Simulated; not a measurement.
C (graphite, space group No. 194) is relaxed with r²SCAN+D4 (plane waves, PAW). What lattice parameters of the conventional cell result?

a = 2.453 Å, c = 6.767 Å.

Is it a metal or does it have a gap at this level?

No gap at this level.

Measured, for comparison: c (Å) 6.670 [0 K or low temperature; as given in Kristian Berland, Øyvind Borck, Per Hyldgaard, Computer Physics Communications (2010), arXiv:1007.3305] against 6.767. The calculation is for a static lattice.

Space group P6_3/mmc (graphite). Symmetry was held in the r²SCAN+D4 relaxation; of distortions, only those at the zone centre were tested.

Potentials: the earlier of the program's two PAW sets. The files were generated under PBE; for other functionals the program regenerates the frozen cores, and for LDA and PBEsol the local potential too.
